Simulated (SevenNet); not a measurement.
## 1T (CdI2-type) HfSe2

Calculation: the machine-learned potential SevenNet-l3i5 (trained on PBE and PBE+U data).

Cell (relaxed at this level):

HfSe$_{2}$ has the trigonal space group P-3m1 (No. 164), the CdI2 type structure, Pearson symbol hP3. Lattice parameters: a = 3.771 Å, b = 3.771 Å, c = 6.769 Å, α = 90.00°, β = 90.00°, γ = 120.00°. Hf on 1a is surrounded by 6 Se at 2.687 Å (octahedral). Se on 2d is coordinated by 3 Hf at 2.687 Å (trigonal pyramidal). (Neighbours: up to the widest gap in distance over summed covalent radii, below 1.35, at either atom; cation-cation and far metal-metal contacts left out.)

```json
{
  "equilibrium_lattice_constant_a": "3.771 Å",
  "lattice_parameter_c": "6.769 Å"
}
```

Measured, for comparison: lattice constant a 3.748 Å (temperature not stated, no zero-point or thermal correction; as tabulated in Björkman (2014), arXiv:1406.2436); lattice parameter c 6.153 Å (temperature not stated, zero-point anharmonic expansion removed (computed with revB86b-DF2); no thermal correction; as tabulated in Björkman (2014), arXiv:1406.2436). Computed (rounded) less measured: lattice constant a +0.6 %, lattice parameter c +10.0 %.

A machine-learned potential is trained on density-functional data: it inherits that level's misses and adds fitting errors of its own.

Note: the model's c/a of 1.79 is far from the 1.64 of the starting cell; this model's volume lies 11 % above that of the starting cell (a measured, published or database cell).
